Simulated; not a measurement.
# Al₂H (doublet): correlated methods under varied settings at scale of all distances = 2.012, part 2 of 2

Gaussian basis; the settings change from run to run. Earlier steps stand in the parts before.

### 7 BCCD(T)/cc-pVDZ

Contents of in.yaml:

```yaml
crystal:
  periodic: [false, false, false]
  atoms:
    - {symbol: Al, position_ang: [0.000000, 0.000000, 0.709369]}
    - {symbol: Al, position_ang: [0.000000, 0.000000, -4.676630]}
    - {symbol: H, position_ang: [0.000000, 0.000000, 3.967260]}
basis:
  gaussian: {orbitals: cc-pVDZ, fitting: {mean_field: def2-universal-jkfit}}
magnetization: {spin_polarized: true, initial_magnetization: 1}
hamiltonian: {xc: {name: r2SCAN}}
correlation: {method: bccd_t, electrons: outside_noble_gas, diis_vectors: 2}
```

Command:

```console
dft run in.yaml --threads 1 --pin off --events-out ev --progress --plain --max-ram 2393MiB
```

Output:

```text
Functional definition: r2SCAN
  name "r2SCAN"
  cite "Furness, Kaplan, Ning, Perdew & Sun, J. Phys. Chem. Lett. 11, 8208 (2020) doi:10.1021/acs.jpclett.0c02405"
  cite "Furness, Kaplan, Ning, Perdew & Sun, J. Phys. Chem. Lett. 11, 9248 (2020) doi:10.1021/acs.jpclett.0c03077"
  parent r2scan
  parameter k0 = 0.174
  parameter k1 = 0.065
  parameter a1 = 4.9479
  exchange = r2scan_x(k0 = k0, k1 = k1, a1 = a1)
  correlation = r2scan_c
274 factors; integrals over basis functions are off by at most 6.3e-1 eV
mean field evaluation 1: about -13198.9988 eV, gradient 1.2e1 eV
mean field evaluation 2: about -13198.9987 eV, gradient 1.2e1 eV
mean field evaluation 4: about -13183.0186 eV, gradient 2.2e1 eV
mean field evaluation 8: about -13202.2470 eV, gradient 8.9e-1 eV
mean field evaluation 16: about -13202.3712 eV, gradient 1.0e-2 eV
mean field evaluation 32: about -13202.3286 eV, gradient 1.4e0 eV
mean field evaluation 64: about -13202.3504 eV, gradient 2.4e-1 eV
mean field evaluation 96: about -13202.3493 eV, gradient 1.6e-2 eV
mean field evaluation 128: about -13202.3589 eV, gradient 1.0e-1 eV
mean field evaluation 160: about -13202.3633 eV, gradient 3.3e-1 eV
mean field evaluation 192: about -13202.3486 eV, gradient 1.7e-2 eV
mean field evaluation 224: about -13202.3712 eV, gradient 8.3e-3 eV
mean field evaluation 256: about -13202.3658 eV, gradient 5.7e-2 eV
mean field evaluation 288: about -13202.0277 eV, gradient 2.6e0 eV
mean field evaluation 320: about -13202.3660 eV, gradient 3.3e-2 eV
mean field evaluation 352: about -13202.3682 eV, gradient 1.3e-1 eV
mean field -13202.37124316 eV, -485.1781942974 hartree, gradient 3.0e-9 eV, S^2 1.276242; 23 other end points of the search recorded, 0 dependent functions left out
10 core orbitals not correlated: weight in the atoms' cores, before any rotation towards them, 1.000 or more for the frozen orbitals, at most 0.000 for the correlated occupied ones
reference -13176.76882048 eV, -484.2373226181 hartree; 4, 3 occupied and 27, 28 virtual orbitals, 274 factors
second order -1.99167423 eV of doubles, -0.13267224 eV of singles
cycle   1  -2.69894290 eV  change   -5.7e-1 eV  update   9.1e-2
cycle   2  -3.02614028 eV  change   -3.3e-1 eV  update   4.3e-2
cycle   3  -3.04939316 eV  change   -2.3e-2 eV  update   1.8e-2
cycle   4  -3.06466275 eV  change   -1.5e-2 eV  update   1.5e-2
cycle   5  -3.07345024 eV  change   -8.8e-3 eV  update   1.4e-2
cycle   6  -3.11242319 eV  change   -3.9e-2 eV  update   1.4e-2
cycle   7  -3.11939340 eV  change   -7.0e-3 eV  update   1.3e-2
cycle   8  -3.11569965 eV  change    3.7e-3 eV  update   1.3e-2
cycle   9  -3.15490848 eV  change   -3.9e-2 eV  update   1.1e-2
cycle  10  -3.27463445 eV  change   -1.2e-1 eV  update   1.1e-2
cycle  11  -3.09697812 eV  change    1.8e-1 eV  update   2.1e-2
cycle  12  -3.09050077 eV  change    6.5e-3 eV  update   1.1e-2
cycle  13  -3.28979575 eV  change   -2.0e-1 eV  update   1.2e-2
cycle  14  -3.21678189 eV  change    7.3e-2 eV  update   2.0e-2
cycle  15  -3.14172019 eV  change    7.5e-2 eV  update   9.4e-3
cycle  16  -3.27297388 eV  change   -1.3e-1 eV  update   6.0e-3
cycle  17  -3.05491163 eV  change    2.2e-1 eV  update   1.6e-2
cycle  18  -3.13494671 eV  change   -8.0e-2 eV  update   1.7e-2
cycle  19  -3.14611965 eV  change   -1.1e-2 eV  update   4.6e-3
cycle  20  -3.15728490 eV  change   -1.1e-2 eV  update   3.0e-3
cycle  21  -3.17628892 eV  change   -1.9e-2 eV  update   1.5e-3
cycle  22  -3.16533708 eV  change    1.1e-2 eV  update   1.7e-3
cycle  23  -3.16904379 eV  change   -3.7e-3 eV  update   7.1e-4
cycle  24  -3.16618321 eV  change    2.9e-3 eV  update   8.0e-4
cycle  25  -3.16651343 eV  change   -3.3e-4 eV  update   7.0e-4
cycle  26  -3.16644660 eV  change    6.7e-5 eV  update   6.9e-4
cycle  27  -3.16656244 eV  change   -1.2e-4 eV  update   6.9e-4
cycle  28  -3.16716755 eV  change   -6.1e-4 eV  update   6.9e-4
cycle  29  -3.16787312 eV  change   -7.1e-4 eV  update   6.5e-4
cycle  30  -3.16820280 eV  change   -3.3e-4 eV  update   5.6e-4
cycle  31  -3.16812530 eV  change    7.8e-5 eV  update   4.5e-4
cycle  32  -3.16818790 eV  change   -6.3e-5 eV  update   3.6e-4
cycle  33  -3.16721755 eV  change    9.7e-4 eV  update   3.0e-4
cycle  34  -3.16659973 eV  change    6.2e-4 eV  update   2.2e-4
cycle  35  -3.16604768 eV  change    5.5e-4 eV  update   1.6e-4
cycle  36  -3.16591986 eV  change    1.3e-4 eV  update   1.4e-4
cycle  37  -3.16581496 eV  change    1.0e-4 eV  update   1.2e-4
cycle  38  -3.16565143 eV  change    1.6e-4 eV  update   1.2e-4
cycle  39  -3.16561207 eV  change    3.9e-5 eV  update   1.1e-4
cycle  40  -3.16559877 eV  change    1.3e-5 eV  update   1.1e-4
cycle  41  -3.16551791 eV  change    8.1e-5 eV  update   1.1e-4
cycle  42  -3.16552490 eV  change   -7.0e-6 eV  update   9.4e-5
cycle  43  -3.16556684 eV  change   -4.2e-5 eV  update   7.7e-5
cycle  44  -3.16570488 eV  change   -1.4e-4 eV  update   5.8e-5
cycle  45  -3.16573983 eV  change   -3.5e-5 eV  update   3.5e-5
cycle  46  -3.16574610 eV  change   -6.3e-6 eV  update   2.6e-5
cycle  47  -3.16578725 eV  change   -4.1e-5 eV  update   2.2e-5
cycle  48  -3.16580266 eV  change   -1.5e-5 eV  update   1.7e-5
cycle  49  -3.16580641 eV  change   -3.8e-6 eV  update   1.5e-5
cycle  50  -3.16581662 eV  change   -1.0e-5 eV  update   1.4e-5
cycle  51  -3.16582025 eV  change   -3.6e-6 eV  update   1.3e-5
cycle  52  -3.16581740 eV  change    2.8e-6 eV  update   1.1e-5
cycle  53  -3.16581254 eV  change    4.9e-6 eV  update   1.1e-5
cycle  54  -3.16580774 eV  change    4.8e-6 eV  update   9.7e-6
cycle  55  -3.16580377 eV  change    4.0e-6 eV  update   9.0e-6
cycle  56  -3.16579739 eV  change    6.4e-6 eV  update   8.4e-6
cycle  57  -3.16579176 eV  change    5.6e-6 eV  update   7.2e-6
cycle  58  -3.16578750 eV  change    4.3e-6 eV  update   6.1e-6
perturbative correction -0.13407764 eV, -0.0049272622 hartree
Total energy: -13180.06868562 eV, -484.3585904249 hartree
```

Run time: 51 s. Hardware: 1 thread of Intel Xeon Platinum 8488C, shared host.

From the report: ⟨S²⟩ of the determinant 1.276 (pure doublet: 0.75); correlation -3.2999 eV; largest double amplitude 0.33. The determinant is far from a pure spin state, so its energy mixes those of several spin states (harmless only where they are near-degenerate, as at dissociation).

### 8 The runs in one table

 † marks a result that the program doubts.

```
                                                                  level         correlated  functions  energy (eV)    time
                                                   MP2 on UHF/6-31++G**  outside noble gas         52  -13177.9776    12 s
NEVPT2(3,10)/6-31G (lowest root of an average, beside a point charge) †  outside noble gas         28  -13177.2210    11 s
                           MRCISD+Q(3,4)/6-31G* (beside a point charge)  outside noble gas         40  -13179.2511   5.5 s
                                                    CASCI(5,6)/6-31G* †                            40  -13175.2633  0.21 s
                          NEVPT2(3,4)/def2-SVP (mean of several states)                all         41  -13174.5529    21 s
                                   BCCD(T)/cc-pVDZ (on r2SCAN orbitals)  outside noble gas         41  -13180.0687    51 s
```

### 9 Results

What follows sums up all 2 parts.

| quantity | value |
| --- | --- |
| runs | 6 |
| quickest | CASCI(5,6)/6-31G* †, 0.21 s |
| slowest | BCCD(T)/cc-pVDZ (on r2SCAN orbitals), 51 s |

What this shows: Total energies in different bases, with other cores or another treatment of relativity can't be set against each other. BCCD(T)/cc-pVDZ (on r2SCAN orbitals) took 243 times as long as CASCI(5,6)/6-31G* †; the jobs differ in more than the method.
